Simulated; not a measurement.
System: rock-salt TiN. Method: rVV10 (plane waves, PAW).

Run with plane-wave cutoff 520 eV, 22×22×22 k mesh, Fermi–Dirac smearing 0.05 eV, no spin polarisation, scalar-relativistic PAW data made under PBE.

Cell (relaxed at this level):

```xyz
2
Lattice="0.0000 2.1374 2.1374 2.1374 0.0000 2.1374 2.1374 2.1374 0.0000" Properties=species:S:1:pos:R:3 pbc="T T T"
Ti     0.0000     0.0000     0.0000
N      2.1374     2.1374     2.1374
```

Problem. Predict the bulk modulus and pressure derivative B′ of the bulk modulus.

Solution. 
- bulk modulus = 268 GPa
- pressure derivative B′ of the bulk modulus = 4.2

The run finds no gap.

Measured, for comparison: bulk modulus 288 GPa (temperature not stated, no zero-point or thermal correction; as tabulated in Krasnenko and Brik (2013), arXiv:1306.3139). Computed (rounded) less measured: bulk modulus -7 %.

The computed numbers hold no vibrational or temperature effects.

The program is a first-principles code.
